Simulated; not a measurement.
Cu: computed property card

Cu:
Space group Fm-3m (No. 225); a = b = c = 3.5601 Å, α = β = γ = 90.00°

| atom | site | symmetry | x | y | z |
|---|---|---|---|---|---|
| Cu | 4a | m-3m | 0.0000 | 0.0000 | 0.0000 |
(The calculation used a cell of 1 atom; values per cell refer to that cell.)

Space group Fm-3m (No. 225), fcc (Cu type); conventional cell a = b = c = 3.5601 Å, α = β = γ = 90.00°.

Method: the unnamed program at the r²SCAN+D4 level (PAW). The cell and atoms are relaxed at this level. Other levels are named where they apply.

**Cell and energy**

- Volume per atom = 11.28 Å³
- Density = 9.35 g/cm³

**Electronic structure**

* **Electronic character**: metallic (no gap)
* **Density of states at the Fermi level**: 0.28 states/eV per atom (mean over ±0.08 eV)

**Mechanics**

- Bulk modulus (Birch–Murnaghan fit) = 171 GPa
- Pressure derivative B′ = 5.1
- Elastic constants (relaxed ions, GPa) = C11 = 211, C12 = 151, C44 = 97.0
- Mechanical stability = stable (all eigenvalues of C positive)
- Hill bulk and shear moduli = 171 and 60.9 GPa
- Young's modulus = 163 GPa
- Poisson's ratio = 0.34
- Debye temperature from the elastic constants = 380 K

Measured values beside these (the calculation is for a static lattice, so differences also hold thermal and zero-point effects unless the basis says static lattice):

```tsv
quantity	measured	r²SCAN+D4	basis and source
a (Å)	3.595	3.560	static lattice; 0 K; as given in Gábor I. Csonka, John P. Perdew, Adrienn Ruzsinszky et al., Physical Review B (2009), arXiv:0903.4037
B₀ (GPa)	144	171	static lattice; 0 K; 0 K value with the zero-point phonon effect removed; as given in Daniel Mejia-Rodriguez, S. B. Trickey, Physical review. B. (2018), arXiv:1807.09216
C11 (GPa)	176	211	0 K or low temperature; 0 K; extrapolated to 0 K; zero-point effects included; as given in Cristiano Malica, Andrea Dal Corso, Journal of Physics Condensed Matter (2021), arXiv:2109.00459
C12 (GPa)	125	151	0 K or low temperature; 0 K; extrapolated to 0 K; zero-point effects included; as given in Cristiano Malica, Andrea Dal Corso, Journal of Physics Condensed Matter (2021), arXiv:2109.00459
C44 (GPa)	81.8	97.0	0 K or low temperature; 0 K; extrapolated to 0 K; zero-point effects included; as given in Cristiano Malica, Andrea Dal Corso, Journal of Physics Condensed Matter (2021), arXiv:2109.00459
```

The cell was relaxed with r²SCAN+D4 under the symmetry of its start. No spin polarisation was allowed. The pairwise dispersion correction was not fitted to metals. As this level gives no gap, shear constants depend on the k-mesh and smearing (Fermi–Dirac, 0.1 eV here).

Potentials: the later of the program's two PAW sets.
